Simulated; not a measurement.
# BH4 (doublet): BHLYP, wB97M-V, B2PLYP over a scan of the distance H1–H2 along a hydrogen transfer, cc-pVDZ, part 2 of 3

Gaussian basis; cc-pVDZ, all electrons in the functionals, frozen cores in the correlation of double hybrids and RPA.

**12. wB97M-V, 0.745 Å**

File in.yaml:

```yaml
crystal:
  periodic: [false, false, false]
  atoms:
    - {symbol: H, position_ang: [-2.211922, 0.000000, 0.000000]}
    - {symbol: H, position_ang: [-1.466922, 0.000000, 0.000000]}
    - {symbol: B, position_ang: [0.209078, 0.000000, 0.000000]}
    - {symbol: H, position_ang: [0.718151, 0.000000, 1.077008]}
    - {symbol: H, position_ang: [0.718152, 0.000000, -1.077008]}
basis:
  gaussian: {orbitals: cc-pVDZ}
magnetization: {spin_polarized: true, initial_magnetization: 1}
hamiltonian: {xc: {name: wB97M-V}}
output: {orbitals: {seedname: orbitals}}
```

Run with:

```sh
dft run in.yaml --threads 1 --pin off --events-out ev --progress --plain --max-ram 4096MiB --backend cpu
```

The program printed, shortened:

```text
Functional definition: wB97M-V
  name "wB97M-V"
  cite "Mardirossian & Head-Gordon, J. Chem. Phys. 144, 214110 (2016) doi:10.1063/1.4952647"
  cite "Becke, J. Chem. Phys. 107, 8554 (1997) doi:10.1063/1.475007"
  cite "Vydrov & Van Voorhis, J. Chem. Phys. 133, 244103 (2010) doi:10.1063/1.3521275"
  # Of w^i u^j: cxij and so on, Table III.
[...]
  gx(w, u) = 1 - cx + cx01*u + cx10*w
[...]
      + integral(e_c_pw_mod_opposite_spin*gos(b97_w_opposite, b97_u_opposite)) + vv10(b, c)
386 factors; their error is unknown
126 factors; integrals over basis functions are off by at most 1.3e-5 eV
[...]
mean field -735.74468439 eV, -27.0381184456 hartree, gradient 2.0e-5 eV, S^2 0.752536; 1 other end points of the search recorded, 0 dependent functions left out
reference -735.74471695 eV, -27.0381196424 hartree; 5, 4 occupied and 29, 30 virtual orbitals, 386 factors
Total energy: -735.74471695 eV, -27.0381196424 hartree
```

Run time: 2.9 s. Hardware: 1 thread of AMD EPYC 7R13, shared host.

From the report: ⟨S²⟩ of the determinant 0.753 (pure doublet: 0.75).

**13. wB97M-V, 0.817 Å**

File in.yaml:

```yaml
crystal:
  periodic: [false, false, false]
  atoms:
    - {symbol: H, position_ang: [-2.216811, 0.000000, 0.000000]}
    - {symbol: H, position_ang: [-1.399811, 0.000000, 0.000000]}
    - {symbol: B, position_ang: [0.204189, 0.000000, 0.000000]}
    - {symbol: H, position_ang: [0.713262, 0.000000, 1.077008]}
    - {symbol: H, position_ang: [0.713262, 0.000000, -1.077008]}
basis:
  gaussian: {orbitals: cc-pVDZ}
magnetization: {spin_polarized: true, initial_magnetization: 1}
hamiltonian: {xc: {name: wB97M-V}}
output: {orbitals: {seedname: orbitals}}
```

Same command.

The program printed, shortened:

```text
Functional definition: wB97M-V
  name "wB97M-V"
  cite "Mardirossian & Head-Gordon, J. Chem. Phys. 144, 214110 (2016) doi:10.1063/1.4952647"
  cite "Becke, J. Chem. Phys. 107, 8554 (1997) doi:10.1063/1.475007"
  cite "Vydrov & Van Voorhis, J. Chem. Phys. 133, 244103 (2010) doi:10.1063/1.3521275"
  # Of w^i u^j: cxij and so on, Table III.
[...]
  gx(w, u) = 1 - cx + cx01*u + cx10*w
[...]
      + integral(e_c_pw_mod_opposite_spin*gos(b97_w_opposite, b97_u_opposite)) + vv10(b, c)
386 factors; their error is unknown
126 factors; integrals over basis functions are off by at most 1.3e-5 eV
[...]
mean field -735.82260434 eV, -27.0409819510 hartree, gradient 2.9e-5 eV, S^2 0.753546; 1 other end points of the search recorded, 0 dependent functions left out
reference -735.82263683 eV, -27.0409831450 hartree; 5, 4 occupied and 29, 30 virtual orbitals, 386 factors
Total energy: -735.82263683 eV, -27.0409831450 hartree
```

Run time: 2.9 s. Hardware: 1 thread of AMD EPYC 7R13, shared host.

From the report: ⟨S²⟩ of the determinant 0.754 (pure doublet: 0.75).

From 0.745 Å: -0.078 eV.

**14. wB97M-V, 0.890 Å**

File in.yaml:

```yaml
crystal:
  periodic: [false, false, false]
  atoms:
    - {symbol: H, position_ang: [-2.221768, 0.000000, 0.000000]}
    - {symbol: H, position_ang: [-1.331768, 0.000000, 0.000000]}
    - {symbol: B, position_ang: [0.199232, 0.000000, 0.000000]}
    - {symbol: H, position_ang: [0.708305, 0.000000, 1.077008]}
    - {symbol: H, position_ang: [0.708305, 0.000000, -1.077008]}
basis:
  gaussian: {orbitals: cc-pVDZ}
magnetization: {spin_polarized: true, initial_magnetization: 1}
hamiltonian: {xc: {name: wB97M-V}}
output: {orbitals: {seedname: orbitals}}
```

Same command.

The program printed, shortened:

```text
Functional definition: wB97M-V
  name "wB97M-V"
  cite "Mardirossian & Head-Gordon, J. Chem. Phys. 144, 214110 (2016) doi:10.1063/1.4952647"
  cite "Becke, J. Chem. Phys. 107, 8554 (1997) doi:10.1063/1.475007"
  cite "Vydrov & Van Voorhis, J. Chem. Phys. 133, 244103 (2010) doi:10.1063/1.3521275"
  # Of w^i u^j: cxij and so on, Table III.
[...]
  gx(w, u) = 1 - cx + cx01*u + cx10*w
[...]
      + integral(e_c_pw_mod_opposite_spin*gos(b97_w_opposite, b97_u_opposite)) + vv10(b, c)
386 factors; their error is unknown
126 factors; integrals over basis functions are off by at most 1.4e-5 eV
[...]
mean field -735.84330212 eV, -27.0417425804 hartree, gradient 4.1e-5 eV, S^2 0.754447; 1 other end points of the search recorded, 0 dependent functions left out
reference -735.84333458 eV, -27.0417437734 hartree; 5, 4 occupied and 29, 30 virtual orbitals, 386 factors
Total energy: -735.84333458 eV, -27.0417437734 hartree
```

It took 2.8 s on 1 thread of AMD EPYC 7R13, shared host.

From the report: ⟨S²⟩ of the determinant 0.754 (pure doublet: 0.75).

From 0.745 Å: -0.099 eV.

**15. wB97M-V, 0.962 Å**

File in.yaml:

```yaml
crystal:
  periodic: [false, false, false]
  atoms:
    - {symbol: H, position_ang: [-2.226658, 0.000000, 0.000000]}
    - {symbol: H, position_ang: [-1.264658, 0.000000, 0.000000]}
    - {symbol: B, position_ang: [0.194342, 0.000000, 0.000000]}
    - {symbol: H, position_ang: [0.703415, 0.000000, 1.077008]}
    - {symbol: H, position_ang: [0.703416, 0.000000, -1.077008]}
basis:
  gaussian: {orbitals: cc-pVDZ}
magnetization: {spin_polarized: true, initial_magnetization: 1}
hamiltonian: {xc: {name: wB97M-V}}
output: {orbitals: {seedname: orbitals}}
```

Launched as before.

The program printed, shortened:

```text
Functional definition: wB97M-V
  name "wB97M-V"
  cite "Mardirossian & Head-Gordon, J. Chem. Phys. 144, 214110 (2016) doi:10.1063/1.4952647"
  cite "Becke, J. Chem. Phys. 107, 8554 (1997) doi:10.1063/1.475007"
  cite "Vydrov & Van Voorhis, J. Chem. Phys. 133, 244103 (2010) doi:10.1063/1.3521275"
  # Of w^i u^j: cxij and so on, Table III.
[...]
  gx(w, u) = 1 - cx + cx01*u + cx10*w
[...]
      + integral(e_c_pw_mod_opposite_spin*gos(b97_w_opposite, b97_u_opposite)) + vv10(b, c)
386 factors; their error is unknown
126 factors; integrals over basis functions are off by at most 1.3e-5 eV
[...]
mean field -735.85897551 eV, -27.0423185668 hartree, gradient 4.4e-5 eV, S^2 0.754742; 1 other end points of the search recorded, 0 dependent functions left out
reference -735.85900795 eV, -27.0423197590 hartree; 5, 4 occupied and 29, 30 virtual orbitals, 386 factors
Total energy: -735.85900795 eV, -27.0423197590 hartree
```

It took 1.7 s on 1 thread of AMD EPYC 7R13, shared host.

From the report: ⟨S²⟩ of the determinant 0.755 (pure doublet: 0.75).

From 0.745 Å: -0.114 eV.

**16. wB97M-V, 1.034 Å**

File in.yaml:

```yaml
crystal:
  periodic: [false, false, false]
  atoms:
    - {symbol: H, position_ang: [-2.231547, 0.000000, 0.000000]}
    - {symbol: H, position_ang: [-1.197547, 0.000000, 0.000000]}
    - {symbol: B, position_ang: [0.189453, 0.000000, 0.000000]}
    - {symbol: H, position_ang: [0.698526, 0.000000, 1.077008]}
    - {symbol: H, position_ang: [0.698526, 0.000000, -1.077008]}
basis:
  gaussian: {orbitals: cc-pVDZ}
magnetization: {spin_polarized: true, initial_magnetization: 1}
hamiltonian: {xc: {name: wB97M-V}}
output: {orbitals: {seedname: orbitals}}
```

The command is unchanged.

The program printed, shortened:

```text
Functional definition: wB97M-V
  name "wB97M-V"
  cite "Mardirossian & Head-Gordon, J. Chem. Phys. 144, 214110 (2016) doi:10.1063/1.4952647"
  cite "Becke, J. Chem. Phys. 107, 8554 (1997) doi:10.1063/1.475007"
  cite "Vydrov & Van Voorhis, J. Chem. Phys. 133, 244103 (2010) doi:10.1063/1.3521275"
  # Of w^i u^j: cxij and so on, Table III.
[...]
  gx(w, u) = 1 - cx + cx01*u + cx10*w
[...]
      + integral(e_c_pw_mod_opposite_spin*gos(b97_w_opposite, b97_u_opposite)) + vv10(b, c)
386 factors; their error is unknown
126 factors; integrals over basis functions are off by at most 1.4e-5 eV
[...]
mean field -735.89134134 eV, -27.0435079892 hartree, gradient 4.0e-5 eV, S^2 0.754305; 1 other end points of the search recorded, 0 dependent functions left out
reference -735.89137374 eV, -27.0435091800 hartree; 5, 4 occupied and 29, 30 virtual orbitals, 386 factors
Total energy: -735.89137374 eV, -27.0435091800 hartree
```

Wall time 1.5 s (1 thread of AMD EPYC 7R13, shared host).

From the report: ⟨S²⟩ of the determinant 0.754 (pure doublet: 0.75).

From 0.745 Å: -0.147 eV.

**17. wB97M-V, 1.106 Å**

File in.yaml:

```yaml
crystal:
  periodic: [false, false, false]
  atoms:
    - {symbol: H, position_ang: [-2.236436, 0.000000, 0.000000]}
    - {symbol: H, position_ang: [-1.130436, 0.000000, 0.000000]}
    - {symbol: B, position_ang: [0.184564, 0.000000, 0.000000]}
    - {symbol: H, position_ang: [0.693637, 0.000000, 1.077008]}
    - {symbol: H, position_ang: [0.693637, 0.000000, -1.077008]}
basis:
  gaussian: {orbitals: cc-pVDZ}
magnetization: {spin_polarized: true, initial_magnetization: 1}
hamiltonian: {xc: {name: wB97M-V}}
output: {orbitals: {seedname: orbitals}}
```

The command is unchanged.

The program printed, shortened:

```text
Functional definition: wB97M-V
  name "wB97M-V"
  cite "Mardirossian & Head-Gordon, J. Chem. Phys. 144, 214110 (2016) doi:10.1063/1.4952647"
  cite "Becke, J. Chem. Phys. 107, 8554 (1997) doi:10.1063/1.475007"
  cite "Vydrov & Van Voorhis, J. Chem. Phys. 133, 244103 (2010) doi:10.1063/1.3521275"
  # Of w^i u^j: cxij and so on, Table III.
[...]
  gx(w, u) = 1 - cx + cx01*u + cx10*w
[...]
      + integral(e_c_pw_mod_opposite_spin*gos(b97_w_opposite, b97_u_opposite)) + vv10(b, c)
386 factors; their error is unknown
126 factors; integrals over basis functions are off by at most 1.6e-5 eV
[...]
mean field -735.93393636 eV, -27.0450733274 hartree, gradient 3.4e-5 eV, S^2 0.753429; 0 other end points of the search recorded, 0 dependent functions left out
reference -735.93396872 eV, -27.0450745164 hartree; 5, 4 occupied and 29, 30 virtual orbitals, 386 factors
Total energy: -735.93396872 eV, -27.0450745164 hartree
```

Run time: 1.5 s. Hardware: 1 thread of AMD EPYC 7R13, shared host.

From the report: ⟨S²⟩ of the determinant 0.753 (pure doublet: 0.75).

From 0.745 Å: -0.189 eV.

**18. wB97M-V, 1.179 Å**

File in.yaml:

```yaml
crystal:
  periodic: [false, false, false]
  atoms:
    - {symbol: H, position_ang: [-2.241394, 0.000000, 0.000000]}
    - {symbol: H, position_ang: [-1.062394, 0.000000, 0.000000]}
    - {symbol: B, position_ang: [0.179606, 0.000000, 0.000000]}
    - {symbol: H, position_ang: [0.688679, 0.000000, 1.077008]}
    - {symbol: H, position_ang: [0.688680, 0.000000, -1.077008]}
basis:
  gaussian: {orbitals: cc-pVDZ}
magnetization: {spin_polarized: true, initial_magnetization: 1}
hamiltonian: {xc: {name: wB97M-V}}
output: {forces: true, orbitals: {seedname: orbitals}}
```

Same command.

The program printed:

```text
Functional definition: wB97M-V
  name "wB97M-V"
  cite "Mardirossian & Head-Gordon, J. Chem. Phys. 144, 214110 (2016) doi:10.1063/1.4952647"
  cite "Becke, J. Chem. Phys. 107, 8554 (1997) doi:10.1063/1.475007"
  cite "Vydrov & Van Voorhis, J. Chem. Phys. 133, 244103 (2010) doi:10.1063/1.3521275"
  # Of w^i u^j: cxij and so on, Table III.
  parameter omega = 0.3/bohr
  parameter cx = 0.15
  parameter cx01 = 1.007
  parameter cx10 = 0.259
  parameter css00 = 0.443
  parameter css04 = -1.437
  parameter css10 = -4.535
  parameter css20 = -3.390
  parameter css43 = 4.278
  parameter cos00 = 1.000
  parameter cos10 = 1.358
  parameter cos20 = 2.924
  parameter cos21 = -8.812
  parameter cos60 = -1.390
  parameter cos61 = 9.142
  parameter b = 6.0
  parameter c = 0.01
  gx(w, u) = 1 - cx + cx01*u + cx10*w
  gss(w, u) = css00 + css04*u^4 + css10*w + css20*w^2 + css43*w^4*u^3
  gos(w, u) = cos00 + cos10*w + (cos20 + cos21*u)*w^2 + (cos60 + cos61*u)*w^6
  exchange = spin_sum(e_x_unif_sr(omega)*gx(b97_w, b97_u_x)) + cx*exact_x_sr(omega) + exact_x_lr(omega)
  correlation = spin_sum(e_c_pw_mod_same_spin*gss(b97_w, b97_u_same))
      + integral(e_c_pw_mod_opposite_spin*gos(b97_w_opposite, b97_u_opposite)) + vv10(b, c)
303 factors; integrals over basis functions are off by at most 1.5e-3 eV
126 factors; integrals over basis functions are off by at most 1.6e-5 eV
mean field evaluation 1: about -735.6421 eV, gradient 4.8e0 eV
mean field evaluation 2: about -735.9033 eV, gradient 1.5e0 eV
mean field evaluation 4: about -735.9560 eV, gradient 1.9e-1 eV
mean field evaluation 8: about -735.9586 eV, gradient 1.1e-2 eV
mean field -735.95860359 eV, -27.0459798313 hartree, gradient 1.6e-5 eV, S^2 0.752499; 0 other end points of the search recorded, 0 dependent functions left out
the calculation of the forces begins
reference -735.95863591 eV, -27.0459810189 hartree; 5, 4 occupied and 29, 30 virtual orbitals, 303 factors
Total energy: -735.95863591 eV, -27.0459810189 hartree
Atom 0 at    -2.241394     0.000000     0.000000 Å, force    -0.670497     0.000000    -0.000000 eV/Å
Atom 1 at    -1.062394     0.000000     0.000000 Å, force     0.018571    -0.000000     0.000000 eV/Å
Atom 2 at     0.179606     0.000000     0.000000 Å, force    -0.065444     0.000000    -0.000000 eV/Å
Atom 3 at     0.688679     0.000000     1.077008 Å, force     0.358686    -0.000000     0.029506 eV/Å
Atom 4 at     0.688680     0.000000    -1.077008 Å, force     0.358686    -0.000000    -0.029506 eV/Å
Dipole moment:     0.186324    -0.000000     0.000000 e Å
```

It took 1.5 s on 1 thread of AMD EPYC 7R13, shared host.

From the report: ⟨S²⟩ of the determinant 0.752 (pure doublet: 0.75).

From 0.745 Å: -0.214 eV.

**19. wB97M-V, 1.251 Å**

File in.yaml:

```yaml
crystal:
  periodic: [false, false, false]
  atoms:
    - {symbol: H, position_ang: [-2.246283, 0.000000, 0.000000]}
    - {symbol: H, position_ang: [-0.995283, 0.000000, 0.000000]}
    - {symbol: B, position_ang: [0.174717, 0.000000, 0.000000]}
    - {symbol: H, position_ang: [0.683790, 0.000000, 1.077008]}
    - {symbol: H, position_ang: [0.683790, 0.000000, -1.077008]}
basis:
  gaussian: {orbitals: cc-pVDZ}
magnetization: {spin_polarized: true, initial_magnetization: 1}
hamiltonian: {xc: {name: wB97M-V}}
output: {orbitals: {seedname: orbitals}}
```

Same command.

The program printed, shortened:

```text
Functional definition: wB97M-V
  name "wB97M-V"
  cite "Mardirossian & Head-Gordon, J. Chem. Phys. 144, 214110 (2016) doi:10.1063/1.4952647"
  cite "Becke, J. Chem. Phys. 107, 8554 (1997) doi:10.1063/1.475007"
  cite "Vydrov & Van Voorhis, J. Chem. Phys. 133, 244103 (2010) doi:10.1063/1.3521275"
  # Of w^i u^j: cxij and so on, Table III.
[...]
  gx(w, u) = 1 - cx + cx01*u + cx10*w
[...]
      + integral(e_c_pw_mod_opposite_spin*gos(b97_w_opposite, b97_u_opposite)) + vv10(b, c)
386 factors; their error is unknown
126 factors; integrals over basis functions are off by at most 1.6e-5 eV
[...]
mean field -735.92049119 eV, -27.0445792266 hartree, gradient 1.9e-5 eV, S^2 0.751766; 0 other end points of the search recorded, 0 dependent functions left out
reference -735.92052349 eV, -27.0445804135 hartree; 5, 4 occupied and 29, 30 virtual orbitals, 386 factors
Total energy: -735.92052349 eV, -27.0445804135 hartree
```

Run time: 1.4 s. Hardware: 1 thread of AMD EPYC 7R13, shared host.

From the report: ⟨S²⟩ of the determinant 0.752 (pure doublet: 0.75).

From 0.745 Å: -0.176 eV.

**20. B2PLYP, 0.693 Å**

File in.yaml:

```yaml
crystal:
  periodic: [false, false, false]
  atoms:
    - {symbol: H, position_ang: [-2.208390, 0.000000, 0.000000]}
    - {symbol: H, position_ang: [-1.515390, 0.000000, 0.000000]}
    - {symbol: B, position_ang: [0.212610, 0.000000, 0.000000]}
    - {symbol: H, position_ang: [0.721683, 0.000000, 1.077008]}
    - {symbol: H, position_ang: [0.721683, 0.000000, -1.077008]}
basis:
  gaussian: {orbitals: cc-pVDZ}
magnetization: {spin_polarized: true, initial_magnetization: 1}
hamiltonian: {xc: {name: B2PLYP}}
correlation: {electrons: outside_noble_gas}
```

The command is unchanged.

The program printed, shortened:

```text
Functional definition: B2PLYP
  name "B2PLYP"
  cite "Grimme, J. Chem. Phys. 124, 034108 (2006) doi:10.1063/1.2148954"
  cite "Becke, Phys. Rev. A 38, 3098 (1988) doi:10.1103/PhysRevA.38.3098"
  cite "Lee, Yang & Parr, Phys. Rev. B 37, 785 (1988) doi:10.1103/PhysRevB.37.785"
[...]
302 factors; integrals over basis functions are off by at most 1.2e-3 eV
[...]
mean field -734.74347717 eV, -27.0013247589 hartree, gradient 3.2e-6 eV, S^2 0.755977; 2 other end points of the search recorded, 0 dependent functions left out
1 core orbitals not correlated: weight in the atoms' cores, before any rotation towards them, 1.000 or more for the frozen orbitals, at most 0.000 for the correlated occupied ones
reference -734.74360017 eV, -27.0013292790 hartree; 4, 3 occupied and 29, 30 virtual orbitals, 302 factors
second order -3.27574221 eV of doubles, -0.00000000 eV of singles
Total energy: -735.62805056 eV, -27.0338322316 hartree
```

Wall time 0.55 s (1 thread of AMD EPYC 7R13, shared host).

From the report: ⟨S²⟩ of the determinant 0.756 (pure doublet: 0.75).

**21. B2PLYP, 0.745 Å**

File in.yaml:

```yaml
crystal:
  periodic: [false, false, false]
  atoms:
    - {symbol: H, position_ang: [-2.211922, 0.000000, 0.000000]}
    - {symbol: H, position_ang: [-1.466922, 0.000000, 0.000000]}
    - {symbol: B, position_ang: [0.209078, 0.000000, 0.000000]}
    - {symbol: H, position_ang: [0.718151, 0.000000, 1.077008]}
    - {symbol: H, position_ang: [0.718152, 0.000000, -1.077008]}
basis:
  gaussian: {orbitals: cc-pVDZ}
magnetization: {spin_polarized: true, initial_magnetization: 1}
hamiltonian: {xc: {name: B2PLYP}}
correlation: {electrons: outside_noble_gas}
```

The command is unchanged.

The program printed, shortened:

```text
Functional definition: B2PLYP
  name "B2PLYP"
  cite "Grimme, J. Chem. Phys. 124, 034108 (2006) doi:10.1063/1.2148954"
  cite "Becke, Phys. Rev. A 38, 3098 (1988) doi:10.1103/PhysRevA.38.3098"
  cite "Lee, Yang & Parr, Phys. Rev. B 37, 785 (1988) doi:10.1103/PhysRevB.37.785"
[...]
302 factors; integrals over basis functions are off by at most 1.2e-3 eV
[...]
mean field -734.86389249 eV, -27.0057499403 hartree, gradient 2.8e-6 eV, S^2 0.757777; 2 other end points of the search recorded, 0 dependent functions left out
1 core orbitals not correlated: weight in the atoms' cores, before any rotation towards them, 1.000 or more for the frozen orbitals, at most 0.000 for the correlated occupied ones
reference -734.86401829 eV, -27.0057545636 hartree; 4, 3 occupied and 29, 30 virtual orbitals, 302 factors
second order -3.31561659 eV of doubles, -0.00000000 eV of singles
Total energy: -735.75923477 eV, -27.0386531624 hartree
```

It took 0.58 s on 1 thread of AMD EPYC 7R13, shared host.

From the report: ⟨S²⟩ of the determinant 0.758 (pure doublet: 0.75).

[end of part 2 of 3]
